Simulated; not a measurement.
Problem. KTaO3 (cubic perovskite, Pm-3m) is relaxed with PBE in a plane-wave PAW code. What lattice parameters of the conventional cell result?

Solution. a = 4.024 Å.

Problem. Is it a metal or does it have a gap at this level?

Solution. A gap of 2.16 eV, indirect.

Measured, for comparison: gap (eV) 3.64 [indirect; temperature not stated; as given in Burak Himmetoglu, Anderson Janotti, Journal of Physics Condensed Matter (2016), arXiv:1601.06205] against 2.16 (no spin–orbit coupling). The calculation is for a static lattice.

The cell was relaxed with PBE under the symmetry of its start. No spin polarisation was allowed. Spin–orbit coupling is left out wherever it is not named.

Potentials: the later of the program's two PAW sets.
